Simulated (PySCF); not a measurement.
**C2H5F: NMR shifts at several levels of theory**

How much do the NMR shifts of C2H5F (`CCF`) depend on the level of theory, and what does each level cost?

The runs use PySCF 2.14.0, with density-fitted response routines of our own; the level of theory stands in each step. All values are computed, except where a source is named. Atoms count from 0, in the outputs and in this text.

**What was measured.**

Pretsch, Buehlmann, Badertscher, Structure Determination of Organic Compounds, 4th ed. (2009) reports, for a solution: ¹³C shift of C1 against TMS 80.1 ppm; ¹³C shift of C0 against TMS 15.8 ppm; ¹H shift of H6, H7 against TMS 4.55 ppm; ¹H shift of H3, H4, H5 against TMS 1.35 ppm.

From G. Saielli, R. Bini, A. Bagno, Computational 19F NMR. 2. Organic compounds, RSC Adv. 2014, ESI (exp. from Berger-Braun-Kalinowski 1994 and Everett 1995): ¹⁹F shift of F2 against CFCl3 (phase not stated) -211.5 ppm.

The results are compared with them further down.

**1. The starting structure**

8 atoms, charge 0, multiplicity 1; geometry from: MMFF94s. The atoms were then displaced at random by about 0.03 Å, so the start is not that level's minimum.

Bonds of the start (Å): C0–C1 1.58, C1–F2 1.39, C0–H3 1.04, C0–H4 1.11, C0–H5 1.16, C1–H6 1.08, C1–H7 1.06.

**2. Optimising the geometry at PBE0-D3(BJ)/def2-SVP**

The job: settings as JSON, then the geometry in Å.

```
{"job": {"xc": "PBE0", "basis": "def2-SVP", "d3": "d3bj", "grid": 1, "shake": 0.03, "kind": "geom"}, "charge": 0, "multiplicity": 1}
C      0.819880     0.012930     0.065390
C     -0.747530    -0.167660    -0.012810
F     -1.367550     0.826980    -0.766240
H      1.359520    -0.680340     0.626310
H      1.174420     0.083460    -0.987490
H      0.955920     1.078120     0.498600
H     -1.145880    -0.145200     0.993330
H     -0.910560    -1.093950    -0.500790
```

The run is started by

```bash
$ OMP_NUM_THREADS=1 python probes_run.py task.json out
```

One launch serves the whole session: the jobs run in the order shown.

Output:

```text
step   0  E = -178.71866203  max force = 0.083361
step   1  E = -178.72612053  max force = 0.026816
step   2  E = -178.73077889  max force = 0.009650
step   3  E = -178.73129042  max force = 0.002814
step   4  E = -178.73133027  max force = 0.000427
step   5  E = -178.73135958  max force = 0.000953
step   6  E = -178.73138769  max force = 0.001290
step   7  E = -178.73140072  max force = 0.000686
step   8  E = -178.73140408  max force = 0.000195
optimisation converged
```

Run time: 9.2 s. Hardware: 1 thread of Arm Neoverse V1, shared host; peak memory 0.29 GiB.

Relaxation path:

```
step  energy from step 0 (eV)  largest force component (eV/Å)
   0                   0.0000                          4.2866
   1                  -0.2030                          1.3789
   2                  -0.3297                          0.4962
   3                  -0.3436                          0.1447
   4                  -0.3447                          0.0220
   5                  -0.3455                          0.0490
   6                  -0.3463                          0.0663
   7                  -0.3466                          0.0353
   8                  -0.3467                          0.0100
```

Distances of close pairs at the start and the end, largest changes first:

```csv
bond,before (Å),after (Å),change (Å)
C0–C1,1.580,1.507,-0.073
C0–H3,1.042,1.101,+0.058
C0–H5,1.158,1.100,-0.058
C1–H7,1.060,1.104,+0.045
C1–H6,1.082,1.104,+0.022
C1–F2,1.393,1.374,-0.019
C0–H4,1.113,1.100,-0.013
```

The next job starts from the end point, and lists it.

```csv
at the end point,value
point group (found at 0.08 Å tolerance),Cs
"rotational constants (GHz, main isotopes)","36.574, 9.438, 8.291"
dipole moment (D),1.77
```

**3. NMR shieldings: HF/pcSseg-2**

The job: settings as JSON, then the geometry in Å.

```
{"job": {"kind": "nmr", "xc": "HF", "basis": "pcSseg-2", "pop": false}, "charge": 0, "multiplicity": 1}
C      0.700427    -0.058610    -0.357343
C     -0.631185    -0.022702     0.346735
F     -1.263012     1.175171     0.113040
H      1.207774    -1.018071    -0.174845
H      0.568960     0.062187    -1.442956
H      1.352444     0.751598     0.001666
H     -0.507326    -0.140201     1.437835
H     -1.289862    -0.835031    -0.007838
```

With the program's defaults for keys left out, this is: GIAO HF/pcSseg-2 NMR shielding, non-relativistic, gas phase.

Output:

```text
final grid: 60880 points
cycle   1  E = -178.0901727285  dE =  2.217e-01  |g| = 5.179e-01  |ddm| = 1.627e+00
cycle   2  E = -178.1357136277  dE = -4.554e-02  |g| = 3.057e-01  |ddm| = 3.533e-01
cycle   3  E = -178.1496969318  dE = -1.398e-02  |g| = 4.722e-02  |ddm| = 1.264e-01
cycle   4  E = -178.1503414848  dE = -6.446e-04  |g| = 1.159e-02  |ddm| = 4.380e-02
cycle   5  E = -178.1503815140  dE = -4.003e-05  |g| = 2.698e-03  |ddm| = 1.123e-02
cycle   6  E = -178.1503845487  dE = -3.035e-06  |g| = 7.682e-04  |ddm| = 3.239e-03
cycle   7  E = -178.1503848438  dE = -2.951e-07  |g| = 1.962e-04  |ddm| = 1.104e-03
cycle   8  E = -178.1503848663  dE = -2.250e-08  |g| = 3.165e-05  |ddm| = 2.874e-04
cycle   9  E = -178.1503848668  dE = -5.354e-10  |g| = 7.700e-06  |ddm| = 4.992e-05
converged SCF energy = -178.1503848668

GIAO shielding tensors (ppm)
atom      isotropic    diamagn.    paramagn.     s11        s22        s33       span
  0 C      172.800     238.576     -65.776    157.179    173.725    187.496     30.317
  1 C      116.818     233.951    -117.133     81.335     98.367    170.752     89.417
  2 F      437.912     466.842     -28.930    407.313    432.906    473.516     66.203
  3 H       30.738      29.464       1.275     27.357     27.720     37.138      9.781
  4 H       30.177      29.328       0.849     26.686     28.153     35.690      9.004
  5 H       30.175      29.336       0.839     26.682     28.149     35.693      9.011
  6 H       27.572      28.952      -1.380     23.513     27.601     31.600      8.087
  7 H       27.575      28.947      -1.373     23.510     27.609     31.605      8.095
```

Wall time 3.3 s (1 thread of Arm Neoverse V1, shared host); peak memory 0.69 GiB.

Shifts follow as δ = σ(reference) − σ, with reference shieldings (ppm) from runs at the same level and on the same kind of geometry: ¹H TMS 31.68, ¹³C TMS 191.5, ¹⁹F CFCl3 245.3. The references are single molecules in the gas phase, so shifts against H2O, NH3, PH3, H3PO4 or CFCl3 are not on the usual liquid scales and can be off by tens of ppm. Atoms listed in one row are averaged.

```csv
atoms,environment,σ (ppm),δ (ppm),measured
C1,sp3 CH2 bonded to F,116.8,74.7,80.1 [a]
C0,methyl carbon,172.8,18.7,15.8 [a]
"H6, H7",hydrogen on an sp3 CH2 bonded to F,27.57,4.11,4.55 [a]
"H3, H4, H5",hydrogen on a methyl carbon,30.36,1.32,1.35 [a]
F2,fluorine on an sp3 carbon,437.9,-192.6,-211.5 [b]
```

Measured values: [a] solution, not stated per compound (mostly CDCl3 or CCl4); Pretsch, Buehlmann, Badertscher, Structure Determination of Organic Compounds, 4th ed. (2009), against TMS; [b] G. Saielli, R. Bini, A. Bagno, Computational 19F NMR. 2. Organic compounds, RSC Adv. 2014, ESI (exp. from Berger-Braun-Kalinowski 1994 and Everett 1995), against CFCl3.

**4. Nuclear shieldings: LDA/pcSseg-2**

Same as in step 3 but for these lines:

```diff
@@ -1,2 +1,2 @@
-{"job": {"kind": "nmr", "xc": "HF", "basis": "pcSseg-2", "pop": false}, "charge": 0, "multiplicity": 1}
+{"job": {"kind": "nmr", "xc": "LDA", "basis": "pcSseg-2", "pop": false}, "charge": 0, "multiplicity": 1}
 C      0.700427    -0.058610    -0.357343
```

With the program's defaults for keys left out, this is: GIAO LDA/pcSseg-2 NMR shielding, non-relativistic, gas phase.

Output:

```text
coarse grid: 6360 points
cycle   1  E = -177.6829007562  dE =  6.383e-02  |g| = 5.487e-01  |ddm| = 1.757e+00
cycle   2  E = -177.5742723054  dE =  1.086e-01  |g| = 9.562e-01  |ddm| = 1.077e+00
cycle   3  E = -177.7418185347  dE = -1.675e-01  |g| = 1.182e-01  |ddm| = 7.696e-01
cycle   4  E = -177.7438435057  dE = -2.025e-03  |g| = 4.676e-02  |ddm| = 7.624e-02
cycle   5  E = -177.7442767002  dE = -4.332e-04  |g| = 4.964e-03  |ddm| = 2.511e-02
cycle   6  E = -177.7442810622  dE = -4.362e-06  |g| = 8.894e-04  |ddm| = 3.631e-03
final grid: 60880 points
cycle   7  E = -177.7416149170  dE = -7.240e-05  |g| = 5.479e-03  |ddm| = 2.636e-02
cycle   8  E = -177.7416019270  dE =  1.299e-05  |g| = 1.018e-02  |ddm| = 6.714e-03
cycle   9  E = -177.7416203118  dE = -1.838e-05  |g| = 1.004e-03  |ddm| = 4.640e-03
cycle  10  E = -177.7416204584  dE = -1.465e-07  |g| = 3.742e-04  |ddm| = 9.312e-04
cycle  11  E = -177.7416204864  dE = -2.804e-08  |g| = 2.158e-05  |ddm| = 2.510e-04
cycle  12  E = -177.7416204865  dE = -9.572e-11  |g| = 8.229e-06  |ddm| = 2.295e-05
converged SCF energy = -177.7416204865

GIAO shielding tensors (ppm)
atom      isotropic    diamagn.    paramagn.     s11        s22        s33       span
  0 C      162.759     243.554     -80.796    143.799    163.220    181.257     37.458
  1 C       92.384     236.490    -144.106     48.319     68.012    160.821    112.502
  2 F      400.829     466.555     -65.727    361.794    387.184    453.508     91.715
  3 H       29.816      29.079       0.737     26.614     27.048     35.788      9.174
  4 H       29.410      29.060       0.349     26.216     27.521     34.492      8.276
  5 H       29.407      29.063       0.344     26.209     27.517     34.495      8.286
  6 H       26.091      28.245      -2.154     21.854     26.611     29.808      7.954
  7 H       26.094      28.246      -2.153     21.850     26.619     29.813      7.963
```

Run time: 9.2 s. Hardware: 1 thread of Arm Neoverse V1, shared host; peak memory 0.62 GiB.

In short: δ C1 87.9, C0 17.5, F2 -262.6, H6 4.68, H3 1.23 ppm (means over like atoms).

**5. Shielding tensors: PBE/pcSseg-2**

Same as in step 4 but for these lines:

```diff
@@ -1,2 +1,2 @@
-{"job": {"kind": "nmr", "xc": "LDA", "basis": "pcSseg-2", "pop": false}, "charge": 0, "multiplicity": 1}
+{"job": {"kind": "nmr", "xc": "PBE", "basis": "pcSseg-2", "pop": false}, "charge": 0, "multiplicity": 1}
 C      0.700427    -0.058610    -0.357343
```

Level: GIAO PBE/pcSseg-2 NMR shielding, non-relativistic, gas phase.

Output:

```text
coarse grid: 6360 points
cycle   1  E = -178.8671892565  dE =  6.523e-02  |g| = 5.462e-01  |ddm| = 1.657e+00
cycle   2  E = -178.7609715399  dE =  1.062e-01  |g| = 9.561e-01  |ddm| = 1.125e+00
cycle   3  E = -178.9235654534  dE = -1.626e-01  |g| = 1.164e-01  |ddm| = 8.133e-01
cycle   4  E = -178.9257012790  dE = -2.136e-03  |g| = 4.401e-02  |ddm| = 7.781e-02
cycle   5  E = -178.9260992595  dE = -3.980e-04  |g| = 5.209e-03  |ddm| = 2.444e-02
cycle   6  E = -178.9261041494  dE = -4.890e-06  |g| = 9.262e-04  |ddm| = 3.907e-03
final grid: 60880 points
cycle   7  E = -178.9273462332  dE = -8.842e-05  |g| = 1.161e-02  |ddm| = 3.402e-02
cycle   8  E = -178.9272886090  dE =  5.762e-05  |g| = 2.082e-02  |ddm| = 1.571e-02
cycle   9  E = -178.9273745419  dE = -8.593e-05  |g| = 2.260e-03  |ddm| = 1.001e-02
cycle  10  E = -178.9273753618  dE = -8.199e-07  |g| = 5.652e-04  |ddm| = 1.879e-03
cycle  11  E = -178.9273754167  dE = -5.493e-08  |g| = 4.176e-05  |ddm| = 3.670e-04
cycle  12  E = -178.9273754170  dE = -2.734e-10  |g| = 1.828e-05  |ddm| = 4.017e-05
converged SCF energy = -178.9273754170

GIAO shielding tensors (ppm)
atom      isotropic    diamagn.    paramagn.     s11        s22        s33       span
  0 C      160.620     242.713     -82.093    143.098    160.079    178.684     35.586
  1 C       93.087     236.188    -143.101     51.086     70.711    157.463    106.378
  2 F      394.604     467.315     -72.711    362.813    379.963    441.035     78.222
  3 H       30.188      29.455       0.733     27.123     27.527     35.913      8.790
  4 H       29.812      29.423       0.389     26.774     28.012     34.649      7.875
  5 H       29.809      29.429       0.380     26.767     28.008     34.653      7.885
  6 H       26.588      28.645      -2.056     22.449     27.046     30.271      7.822
  7 H       26.591      28.643      -2.052     22.444     27.053     30.275      7.831
```

Wall time 11 s (1 thread of Arm Neoverse V1, shared host); peak memory 0.54 GiB.

In short: δ C1 86.3, C0 18.8, F2 -251.7, H6 4.59, H3 1.24 ppm (means over like atoms).

**6. Shielding tensors: BLYP/pcSseg-2**

Same as in step 5 but for these lines:

```diff
@@ -1,2 +1,2 @@
-{"job": {"kind": "nmr", "xc": "PBE", "basis": "pcSseg-2", "pop": false}, "charge": 0, "multiplicity": 1}
+{"job": {"kind": "nmr", "xc": "BLYP", "basis": "pcSseg-2", "pop": false}, "charge": 0, "multiplicity": 1}
 C      0.700427    -0.058610    -0.357343
```

Level: GIAO BLYP/pcSseg-2 NMR shielding, non-relativistic, gas phase.

Output:

```text
coarse grid: 6360 points
cycle   1  E = -179.0155215286  dE =  6.503e-02  |g| = 5.859e-01  |ddm| = 1.645e+00
cycle   2  E = -178.8829802200  dE =  1.325e-01  |g| = 1.057e+00  |ddm| = 1.260e+00
cycle   3  E = -179.0781923577  dE = -1.952e-01  |g| = 1.297e-01  |ddm| = 9.415e-01
cycle   4  E = -179.0808093013  dE = -2.617e-03  |g| = 4.887e-02  |ddm| = 8.737e-02
cycle   5  E = -179.0813154371  dE = -5.061e-04  |g| = 6.364e-03  |ddm| = 2.853e-02
cycle   6  E = -179.0813227654  dE = -7.328e-06  |g| = 1.201e-03  |ddm| = 4.683e-03
final grid: 60880 points
cycle   7  E = -179.0835301474  dE = -7.597e-05  |g| = 9.973e-03  |ddm| = 3.302e-02
cycle   8  E = -179.0834855663  dE =  4.458e-05  |g| = 1.865e-02  |ddm| = 1.291e-02
cycle   9  E = -179.0835490798  dE = -6.351e-05  |g| = 1.750e-03  |ddm| = 8.683e-03
cycle  10  E = -179.0835495792  dE = -4.994e-07  |g| = 5.253e-04  |ddm| = 1.617e-03
cycle  11  E = -179.0835496330  dE = -5.379e-08  |g| = 4.520e-05  |ddm| = 3.752e-04
cycle  12  E = -179.0835496333  dE = -3.282e-10  |g| = 1.856e-05  |ddm| = 4.367e-05
converged SCF energy = -179.0835496333

GIAO shielding tensors (ppm)
atom      isotropic    diamagn.    paramagn.     s11        s22        s33       span
  0 C      155.474     240.255     -84.782    137.601    154.586    174.233     36.632
  1 C       87.711     233.948    -146.237     45.777     65.673    151.684    105.907
  2 F      391.204     468.274     -77.070    361.628    375.198    436.787     75.158
  3 H       30.336      29.572       0.764     27.436     27.798     35.774      8.339
  4 H       29.957      29.488       0.468     27.074     28.268     34.528      7.454
  5 H       29.954      29.493       0.462     27.068     28.265     34.531      7.464
  6 H       26.766      28.712      -1.946     22.709     27.256     30.332      7.623
  7 H       26.768      28.712      -1.944     22.705     27.263     30.337      7.632
```

Wall time 11 s (1 thread of Arm Neoverse V1, shared host); peak memory 0.54 GiB.

In short: δ C1 87.3, C0 19.5, F2 -248.1, H6 4.61, H3 1.29 ppm (means over like atoms).

**7. Nuclear shieldings: BP86/pcSseg-2**

Same as in step 6 but for these lines:

```diff
@@ -1,2 +1,2 @@
-{"job": {"kind": "nmr", "xc": "BLYP", "basis": "pcSseg-2", "pop": false}, "charge": 0, "multiplicity": 1}
+{"job": {"kind": "nmr", "xc": "BP86", "basis": "pcSseg-2", "pop": false}, "charge": 0, "multiplicity": 1}
 C      0.700427    -0.058610    -0.357343
```

With the program's defaults for keys left out, this is: GIAO BP86/pcSseg-2 NMR shielding, non-relativistic, gas phase.

Output:

```text
coarse grid: 6360 points
cycle   1  E = -179.0764862145  dE =  6.587e-02  |g| = 5.516e-01  |ddm| = 1.654e+00
cycle   2  E = -178.9726445997  dE =  1.038e-01  |g| = 9.623e-01  |ddm| = 1.036e+00
cycle   3  E = -179.1323741060  dE = -1.597e-01  |g| = 1.181e-01  |ddm| = 7.414e-01
cycle   4  E = -179.1346193679  dE = -2.245e-03  |g| = 4.277e-02  |ddm| = 7.581e-02
cycle   5  E = -179.1349983326  dE = -3.790e-04  |g| = 5.279e-03  |ddm| = 2.406e-02
cycle   6  E = -179.1350034833  dE = -5.151e-06  |g| = 9.173e-04  |ddm| = 3.940e-03
final grid: 60880 points
cycle   7  E = -179.1352854478  dE = -9.011e-05  |g| = 5.750e-03  |ddm| = 3.316e-02
cycle   8  E = -179.1352738641  dE =  1.158e-05  |g| = 9.198e-03  |ddm| = 7.839e-03
cycle   9  E = -179.1352927535  dE = -1.889e-05  |g| = 1.241e-03  |ddm| = 4.868e-03
cycle  10  E = -179.1352929264  dE = -1.729e-07  |g| = 5.315e-04  |ddm| = 9.951e-04
cycle  11  E = -179.1352929714  dE = -4.495e-08  |g| = 3.514e-05  |ddm| = 3.186e-04
cycle  12  E = -179.1352929716  dE = -1.918e-10  |g| = 1.142e-05  |ddm| = 2.897e-05
converged SCF energy = -179.1352929716

GIAO shielding tensors (ppm)
atom      isotropic    diamagn.    paramagn.     s11        s22        s33       span
  0 C      160.426     242.673     -82.247    143.237    159.934    178.107     34.870
  1 C       93.237     236.348    -143.111     51.303     71.054    157.354    106.051
  2 F      396.965     466.858     -69.893    365.036    383.354    442.505     77.470
  3 H       30.254      29.536       0.718     27.198     27.606     35.958      8.761
  4 H       29.868      29.485       0.383     26.839     28.088     34.676      7.837
  5 H       29.866      29.491       0.375     26.833     28.084     34.680      7.847
  6 H       26.662      28.711      -2.049     22.541     27.108     30.336      7.795
  7 H       26.664      28.709      -2.045     22.537     27.115     30.341      7.803
```

Run time: 11 s. Hardware: 1 thread of Arm Neoverse V1, shared host; peak memory 0.54 GiB.

This run: δ C1 85.9, C0 18.7, F2 -253.0, H6 4.57, H3 1.24 ppm (means over like atoms).

**8. Shielding tensors: OPBE/pcSseg-2**

Same as in step 7 but for these lines:

```diff
@@ -1,2 +1,2 @@
-{"job": {"kind": "nmr", "xc": "BP86", "basis": "pcSseg-2", "pop": false}, "charge": 0, "multiplicity": 1}
+{"job": {"kind": "nmr", "xc": "OPBE", "basis": "pcSseg-2", "pop": false}, "charge": 0, "multiplicity": 1}
 C      0.700427    -0.058610    -0.357343
```

With the program's defaults for keys left out, this is: GIAO OPBE/pcSseg-2 NMR shielding, non-relativistic, gas phase.

Output:

```text
coarse grid: 6360 points
cycle   1  E = -178.9970139258  dE =  5.803e-02  |g| = 5.425e-01  |ddm| = 1.671e+00
cycle   2  E = -178.8992749626  dE =  9.774e-02  |g| = 9.325e-01  |ddm| = 1.192e+00
cycle   3  E = -179.0514873998  dE = -1.522e-01  |g| = 1.050e-01  |ddm| = 8.635e-01
cycle   4  E = -179.0533232681  dE = -1.836e-03  |g| = 4.325e-02  |ddm| = 7.566e-02
cycle   5  E = -179.0537211997  dE = -3.979e-04  |g| = 5.686e-03  |ddm| = 2.422e-02
cycle   6  E = -179.0537270107  dE = -5.811e-06  |g| = 9.618e-04  |ddm| = 4.305e-03
final grid: 60880 points
cycle   7  E = -179.0493073120  dE = -1.856e-04  |g| = 1.272e-02  |ddm| = 5.843e-02
cycle   8  E = -179.0492729536  dE =  3.436e-05  |g| = 1.827e-02  |ddm| = 2.148e-02
cycle   9  E = -179.0493365619  dE = -6.361e-05  |g| = 1.936e-03  |ddm| = 1.421e-02
cycle  10  E = -179.0493370637  dE = -5.018e-07  |g| = 7.793e-04  |ddm| = 1.238e-03
cycle  11  E = -179.0493371940  dE = -1.302e-07  |g| = 8.357e-05  |ddm| = 4.488e-04
cycle  12  E = -179.0493371950  dE = -1.072e-09  |g| = 2.178e-05  |ddm| = 5.998e-05
cycle  13  E = -179.0493371951  dE = -8.549e-11  |g| = 8.512e-06  |ddm| = 1.704e-05
converged SCF energy = -179.0493371951

GIAO shielding tensors (ppm)
atom      isotropic    diamagn.    paramagn.     s11        s22        s33       span
  0 C      165.793     245.336     -79.543    150.025    164.858    182.495     32.470
  1 C      100.621     238.858    -138.236     60.072     79.431    162.361    102.289
  2 F      397.945     467.755     -69.810    368.289    385.698    439.847     71.558
  3 H       30.240      29.492       0.748     27.067     27.492     36.160      9.093
  4 H       29.865      29.510       0.355     26.725     27.986     34.885      8.160
  5 H       29.863      29.522       0.342     26.719     27.982     34.889      8.169
  6 H       26.680      28.739      -2.060     22.518     27.042     30.479      7.960
  7 H       26.682      28.731      -2.049     22.514     27.049     30.483      7.969
```

Run time: 12 s. Hardware: 1 thread of Arm Neoverse V1, shared host; peak memory 0.54 GiB.

Key values: δ C1 83.8, C0 18.6, F2 -242.8, H6 4.52, H3 1.21 ppm (means over like atoms).

**9. Shielding tensors: KT2/pcSseg-2**

Same as in step 8 but for these lines:

```diff
@@ -1,2 +1,2 @@
-{"job": {"kind": "nmr", "xc": "OPBE", "basis": "pcSseg-2", "pop": false}, "charge": 0, "multiplicity": 1}
+{"job": {"kind": "nmr", "xc": "KT2", "basis": "pcSseg-2", "pop": false}, "charge": 0, "multiplicity": 1}
 C      0.700427    -0.058610    -0.357343
```

Method: GIAO KT2/pcSseg-2 NMR shielding, non-relativistic, gas phase.

Output:

```text
coarse grid: 6360 points
cycle   1  E = -181.6925522197  dE =  8.983e-02  |g| = 6.457e-01  |ddm| = 1.618e+00
cycle   2  E = -181.5277548874  dE =  1.648e-01  |g| = 1.193e+00  |ddm| = 1.355e+00
cycle   3  E = -181.7621038757  dE = -2.343e-01  |g| = 1.316e-01  |ddm| = 1.049e+00
cycle   4  E = -181.7653159349  dE = -3.212e-03  |g| = 4.690e-02  |ddm| = 9.627e-02
cycle   5  E = -181.7658195268  dE = -5.036e-04  |g| = 7.209e-03  |ddm| = 2.985e-02
cycle   6  E = -181.7658295543  dE = -1.003e-05  |g| = 1.407e-03  |ddm| = 5.607e-03
cycle   7  E = -181.7658298987  dE = -3.444e-07  |g| = 5.250e-04  |ddm| = 1.223e-03
final grid: 60880 points
cycle   8  E = -181.7694937631  dE = -2.439e-04  |g| = 1.832e-02  |ddm| = 9.977e-02
cycle   9  E = -181.7693578340  dE =  1.359e-04  |g| = 3.438e-02  |ddm| = 2.374e-02
cycle  10  E = -181.7695430726  dE = -1.852e-04  |g| = 1.382e-03  |ddm| = 1.684e-02
cycle  11  E = -181.7695433206  dE = -2.479e-07  |g| = 6.775e-04  |ddm| = 1.481e-03
cycle  12  E = -181.7695434330  dE = -1.124e-07  |g| = 1.002e-04  |ddm| = 5.282e-04
cycle  13  E = -181.7695434355  dE = -2.502e-09  |g| = 1.366e-05  |ddm| = 6.807e-05
cycle  14  E = -181.7695434355  dE = -3.706e-11  |g| = 3.259e-06  |ddm| = 1.033e-05
converged SCF energy = -181.7695434355

GIAO shielding tensors (ppm)
atom      isotropic    diamagn.    paramagn.     s11        s22        s33       span
  0 C      163.771     242.946     -79.175    146.456    163.197    181.660     35.203
  1 C       98.659     236.846    -138.186     57.851     77.538    160.588    102.737
  2 F      393.030     467.236     -74.206    364.782    375.212    439.096     74.314
  3 H       30.184      29.501       0.683     27.081     27.509     35.961      8.880
  4 H       29.827      29.462       0.365     26.739     27.996     34.745      8.007
  5 H       29.824      29.470       0.355     26.732     27.992     34.749      8.017
  6 H       26.641      28.739      -2.098     22.492     27.057     30.373      7.880
  7 H       26.643      28.735      -2.092     22.488     27.065     30.377      7.889
```

Run time: 12 s. Hardware: 1 thread of Arm Neoverse V1, shared host; peak memory 0.59 GiB.

Key values: δ C1 83.6, C0 18.5, F2 -256.7, H6 4.54, H3 1.23 ppm (means over like atoms).

[end of part 1 of 2]
